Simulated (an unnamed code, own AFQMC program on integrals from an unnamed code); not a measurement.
**BH₂O (doublet): AFQMC on the coupled-cluster ladder at angle O2–B1–H3 = 87.7°, cc-pVDZ**

How near does AFQMC come to the top of the ladder for BH₂O (doublet)?

The runs use the unnamed code, Gaussian basis, and an in-house AFQMC program on its integrals; all values are calculated; cc-pVDZ, frozen cores.

To be run: PBE (unrestricted); r2SCAN (unrestricted); PBE0 (unrestricted); B3LYP (unrestricted); wB97M-V (unrestricted); B2PLYP (unrestricted); CCSD(T) on UHF; CCSDT(Q) on UHF; Phaseless AFQMC, CISD trial on UHF; Phaseless AFQMC, single-determinant trial on UHF; Free-projection AFQMC, CISD trial on UHF.

1 further run of the same task is left out (it didn't finish).

**1. The system**

The geometry derives from a PBE0/def2-TZVP stationary point (not a proven minimum). One angle is set to the value named; bond lengths are kept.

4 atoms, charge 0, spin multiplicity 2.

Atoms are counted from 1 here; the program's logs count them from 0.

Bond lengths: B1–O2 1.333 Å, B1–H3 1.201 Å, O2–H4 0.961 Å. Angles: O2–B1–H3 87.7°, B1–O2–H4 114.7°.

Geometry (Å):

```
atom   x (Å)    y (Å)    z (Å)
  B1  0.0000  -0.4587   0.6583
  O2  0.0000   0.2878  -0.4462
  H3  0.0000   0.5623   1.2901
  H4  0.0000  -0.2111  -1.2680
```

**2. PBE (unrestricted)**

Input file in.yaml:

```yaml
crystal:
  periodic: [false, false, false]
  atoms:
    - {symbol: B, position_ang: [0.000000, -0.458669, 0.658259]}
    - {symbol: O, position_ang: [0.000000, 0.287806, -0.446188]}
    - {symbol: H, position_ang: [0.000000, 0.562282, 1.290143]}
    - {symbol: H, position_ang: [0.000000, -0.211126, -1.268020]}
basis:
  gaussian: {orbitals: cc-pVDZ}
magnetization: {spin_polarized: true, initial_magnetization: 1}
hamiltonian: {xc: {name: PBE}}
output: {orbitals: {seedname: orbitals}}
```

The run is started by

```sh
dft run in.yaml --threads 1 --pin off --events-out ev --progress --plain --max-ram 1382MiB
```

Standard output:

```text
Functional definition: PBE
  name "PBE"
  cite "Perdew, Burke & Ernzerhof, Phys. Rev. Lett. 77, 3865 (1996) doi:10.1103/PhysRevLett.77.3865"
  parent pbe
  parameter kappa = 0.804
  parameter beta = 0.06672455060314922
  exchange = pbe_x(kappa = kappa, mu = beta*pi^2/3)
  correlation = pbe_c(beta = beta)
405 factors; their error is unknown
mean field evaluation 1: about -2746.5551 eV, gradient 3.3e1 eV
mean field evaluation 2: about -2723.5138 eV, gradient 8.2e1 eV
mean field evaluation 4: about -2750.5507 eV, gradient 2.5e0 eV
mean field evaluation 8: about -2750.5614 eV, gradient 2.8e-2 eV
mean field -2750.56138926 eV, -101.0812666578 hartree, gradient 3.5e-5 eV, S^2 0.752231; 0 other end points of the search recorded, 0 dependent functions left out
reference -2750.56141507 eV, -101.0812676064 hartree; 8, 7 occupied and 30, 31 virtual orbitals, 405 factors
Total energy: -2750.56141507 eV, -101.0812676064 hartree
```

Run time: 0.63 s. Hardware: 1 thread of Arm Neoverse V1, shared host.

From the report: ⟨S²⟩ of the determinant 0.752 (pure doublet: 0.75).

**3. r2SCAN (unrestricted)**

in.yaml: that of step 2 with these lines changed.

```diff
@@ -10,3 +10,2 @@
 magnetization: {spin_polarized: true, initial_magnetization: 1}
-hamiltonian: {xc: {name: PBE}}
-output: {orbitals: {seedname: orbitals}}
+hamiltonian: {xc: {name: r2SCAN}}
```

Same command.

Standard output:

```text
Functional definition: r2SCAN
  name "r2SCAN"
  cite "Furness, Kaplan, Ning, Perdew & Sun, J. Phys. Chem. Lett. 11, 8208 (2020) doi:10.1021/acs.jpclett.0c02405"
  cite "Furness, Kaplan, Ning, Perdew & Sun, J. Phys. Chem. Lett. 11, 9248 (2020) doi:10.1021/acs.jpclett.0c03077"
  parent r2scan
  parameter k0 = 0.174
  parameter k1 = 0.065
  parameter a1 = 4.9479
  exchange = r2scan_x(k0 = k0, k1 = k1, a1 = a1)
  correlation = r2scan_c
405 factors; their error is unknown
mean field evaluation 1: about -2749.1447 eV, gradient 3.1e1 eV
mean field evaluation 2: about -2736.0478 eV, gradient 6.5e1 eV
mean field evaluation 4: about -2752.5355 eV, gradient 1.5e0 eV
mean field evaluation 8: about -2752.5227 eV, gradient 7.0e-2 eV
mean field evaluation 16: about -2752.5227 eV, gradient 4.4e-5 eV
mean field -2752.52270341 eV, -101.1533436235 hartree, gradient 4.4e-5 eV, S^2 0.753485; 0 other end points of the search recorded, 0 dependent functions left out
reference -2752.52271188 eV, -101.1533439347 hartree; 8, 7 occupied and 30, 31 virtual orbitals, 405 factors
Total energy: -2752.52271188 eV, -101.1533439347 hartree
```

Wall time 1.7 s (1 thread of Arm Neoverse V1, shared host).

From the report: ⟨S²⟩ of the determinant 0.753 (pure doublet: 0.75).

**4. PBE0 (unrestricted)**

in.yaml: that of step 3 with these lines changed.

```diff
@@ -10,2 +10,3 @@
 magnetization: {spin_polarized: true, initial_magnetization: 1}
-hamiltonian: {xc: {name: r2SCAN}}
+hamiltonian: {xc: {name: PBE0}}
+output: {orbitals: {seedname: orbitals}}
```

Same command.

Standard output:

```text
Functional definition: PBE0
  name "PBE0"
  cite "Adamo & Barone, J. Chem. Phys. 110, 6158 (1999) doi:10.1063/1.478522"
  cite "Perdew, Burke & Ernzerhof, Phys. Rev. Lett. 77, 3865 (1996) doi:10.1103/PhysRevLett.77.3865"
  parent pbe
  parameter a = 0.25
  parameter kappa = 0.804
  parameter beta = 0.06672455060314922
  exchange = (1 - a)*pbe_x(kappa = kappa, mu = beta*pi^2/3) + a*exact_x
  correlation = pbe_c(beta = beta)
347 factors; integrals over basis functions are off by at most 1.4e-3 eV
mean field evaluation 1: about -2747.8830 eV, gradient 2.8e1 eV
mean field evaluation 2: about -2742.3227 eV, gradient 4.8e1 eV
mean field evaluation 4: about -2750.7566 eV, gradient 7.6e-1 eV
mean field evaluation 8: about -2750.7601 eV, gradient 1.9e-2 eV
mean field evaluation 16: about -2750.7601 eV, gradient 4.3e-5 eV
mean field -2750.76014844 eV, -101.0885709231 hartree, gradient 4.3e-5 eV, S^2 0.752598; 0 other end points of the search recorded, 0 dependent functions left out
reference -2750.76016754 eV, -101.0885716251 hartree; 8, 7 occupied and 30, 31 virtual orbitals, 347 factors
Total energy: -2750.76016754 eV, -101.0885716251 hartree
```

It took 0.72 s on 1 thread of Arm Neoverse V1, shared host.

From the report: ⟨S²⟩ of the determinant 0.753 (pure doublet: 0.75).

**5. B3LYP (unrestricted)**

in.yaml: that of step 4 with these lines changed.

```diff
@@ -10,3 +10,2 @@
 magnetization: {spin_polarized: true, initial_magnetization: 1}
-hamiltonian: {xc: {name: PBE0}}
-output: {orbitals: {seedname: orbitals}}
+hamiltonian: {xc: {name: B3LYP}}
```

The command is unchanged.

Standard output, shortened:

```text
Functional definition: B3LYP
  name "B3LYP"
  cite "Stephens, Devlin, Chabalowski & Frisch, J. Phys. Chem. 98, 11623 (1994) doi:10.1021/j100096a001"
  cite "Becke, Phys. Rev. A 38, 3098 (1988) doi:10.1103/PhysRevA.38.3098"
  cite "Lee, Yang & Parr, Phys. Rev. B 37, 785 (1988) doi:10.1103/PhysRevB.37.785"
  cite "Vosko, Wilk & Nusair, Can. J. Phys. 58, 1200 (1980) doi:10.1139/p80-159"
[...]
347 factors; integrals over basis functions are off by at most 1.4e-3 eV
[...]
mean field -2754.09990800 eV, -101.2113048232 hartree, gradient 3.9e-5 eV, S^2 0.752137; 0 other end points of the search recorded, 0 dependent functions left out
reference -2754.10007933 eV, -101.2113111194 hartree; 8, 7 occupied and 30, 31 virtual orbitals, 347 factors
Total energy: -2754.10007933 eV, -101.2113111194 hartree
```

Wall time 0.75 s (1 thread of Arm Neoverse V1, shared host).

From the report: ⟨S²⟩ of the determinant 0.752 (pure doublet: 0.75).

**6. wB97M-V (unrestricted)**

in.yaml: that of step 5 with these lines changed.

```diff
@@ -10,2 +10,3 @@
 magnetization: {spin_polarized: true, initial_magnetization: 1}
-hamiltonian: {xc: {name: B3LYP}}
+hamiltonian: {xc: {name: wB97M-V}}
+output: {orbitals: {seedname: orbitals}}
```

Launched as before.

Standard output, shortened:

```text
Functional definition: wB97M-V
  name "wB97M-V"
  cite "Mardirossian & Head-Gordon, J. Chem. Phys. 144, 214110 (2016) doi:10.1063/1.4952647"
  cite "Becke, J. Chem. Phys. 107, 8554 (1997) doi:10.1063/1.475007"
  cite "Vydrov & Van Voorhis, J. Chem. Phys. 133, 244103 (2010) doi:10.1063/1.3521275"
  # Of w^i u^j: cxij and so on, Table III.
[...]
  gx(w, u) = 1 - cx + cx01*u + cx10*w
  gss(w, u) = css00 + css04*u^4 + css10*w + css20*w^2 + css43*w^4*u^3
  gos(w, u) = cos00 + cos10*w + (cos20 + cos21*u)*w^2 + (cos60 + cos61*u)*w^6
[...]
      + integral(e_c_pw_mod_opposite_spin*gos(b97_w_opposite, b97_u_opposite)) + vv10(b, c)
347 factors; integrals over basis functions are off by at most 1.4e-3 eV
111 factors; integrals over basis functions are off by at most 1.2e-5 eV
[...]
mean field -2752.78743440 eV, -101.1630723077 hartree, gradient 8.1e-5 eV, S^2 0.751782; 0 other end points of the search recorded, 0 dependent functions left out
reference -2752.78746319 eV, -101.1630733659 hartree; 8, 7 occupied and 30, 31 virtual orbitals, 347 factors
Total energy: -2752.78746319 eV, -101.1630733659 hartree
```

Wall time 2.6 s (1 thread of Arm Neoverse V1, shared host).

From the report: ⟨S²⟩ of the determinant 0.752 (pure doublet: 0.75).

**7. B2PLYP (unrestricted)**

in.yaml: that of step 6 with these lines changed.

```diff
@@ -10,3 +10,3 @@
 magnetization: {spin_polarized: true, initial_magnetization: 1}
-hamiltonian: {xc: {name: wB97M-V}}
-output: {orbitals: {seedname: orbitals}}
+hamiltonian: {xc: {name: B2PLYP}}
+correlation: {electrons: outside_noble_gas}
```

Launched as before.

Standard output, shortened:

```text
Functional definition: B2PLYP
  name "B2PLYP"
  cite "Grimme, J. Chem. Phys. 124, 034108 (2006) doi:10.1063/1.2148954"
  cite "Becke, Phys. Rev. A 38, 3098 (1988) doi:10.1103/PhysRevA.38.3098"
  cite "Lee, Yang & Parr, Phys. Rev. B 37, 785 (1988) doi:10.1103/PhysRevB.37.785"
[...]
347 factors; integrals over basis functions are off by at most 1.4e-3 eV
[...]
mean field -2749.00336449 eV, -101.0240103035 hartree, gradient 9.0e-6 eV, S^2 0.753178; 0 other end points of the search recorded, 0 dependent functions left out
2 core orbitals not correlated: weight in the atoms' cores, before any rotation towards them, 1.000 or more for the frozen orbitals, at most 0.000 for the correlated occupied ones
reference -2749.00347202 eV, -101.0240142552 hartree; 6, 5 occupied and 30, 31 virtual orbitals, 347 factors
second order -8.63972720 eV of doubles, -0.00000000 eV of singles
Total energy: -2751.33619836 eV, -101.1097403672 hartree
```

It took 0.87 s on 1 thread of Arm Neoverse V1, shared host.

From the report: ⟨S²⟩ of the determinant 0.753 (pure doublet: 0.75).

**8. CCSD(T) on UHF**

in.yaml: that of step 7 with these lines changed.

```diff
@@ -10,3 +10,2 @@
 magnetization: {spin_polarized: true, initial_magnetization: 1}
-hamiltonian: {xc: {name: B2PLYP}}
-correlation: {electrons: outside_noble_gas}
+correlation: {method: ccsd_t, electrons: outside_noble_gas, hamiltonian_folder: ham}
```

Launched as before.

Standard output, shortened:

```text
Functional definition: HF
  name "HF"
  cite "Fock, Z. Phys. 61, 126 (1930) doi:10.1007/BF01340294"
  parent pbe
[...]
347 factors; integrals over basis functions are off by at most 1.4e-3 eV
[...]
mean field -2739.02487095 eV, -100.6573074295 hartree, gradient 3.0e-6 eV, S^2 0.754702; 0 other end points of the search recorded, 0 dependent functions left out
2 core orbitals not correlated: weight in the atoms' cores, before any rotation towards them, 1.000 or more for the frozen orbitals, at most 0.000 for the correlated occupied ones
reference -2739.02487095 eV, -100.6573074295 hartree; 6, 5 occupied and 30, 31 virtual orbitals, 347 factors
second order -7.02321539 eV of doubles, -0.00000000 eV of singles
cycle   1  -7.20489914 eV  change   -1.8e-1 eV  update   7.5e-2
[...]
cycle  11  -7.48994726 eV  change   -7.7e-6 eV  update   6.9e-6
perturbative correction -0.19028769 eV, -0.0069929438 hartree
Total energy: -2746.70510590 eV, -100.9395508581 hartree
```

Wall time 0.84 s (1 thread of Arm Neoverse V1, shared host).

From the report: ⟨S²⟩ of the determinant 0.755 (pure doublet: 0.75); correlation -7.6802 eV; T1 0.020; largest double amplitude 0.05.

This run also writes the integrals to the folder ham.

(Continued in part 2 of 2.)
